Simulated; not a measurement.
With DFT-PBE with PAW potentials, Hf in the hcp (Mg type) structure (P6_3/mmc) relaxes to a = 3.205 Å, c = 5.067 Å. Hf has 12 nearest neighbours from 3.14 Å (anticuboctahedral).

Electronic character: metallic (no gap).

Measured, for comparison: V (Å³/atom) 22.30 [static lattice; 0 K; as given in K. Lejaeghere, V. Van Speybroeck, G. Van Oost et al., Critical reviews in solid state and materials sciences (2013), arXiv:1204.2733] against 22.53. The calculation is for a static lattice.

Symmetry was held in the PBE relaxation. The run is not spin-polarised. Axis ratios of metals converge slowly with the k-mesh, so a and c are less sure than the volume. Spin–orbit coupling is left out wherever it is not named.

Potentials: the earlier of the program's two PAW sets.
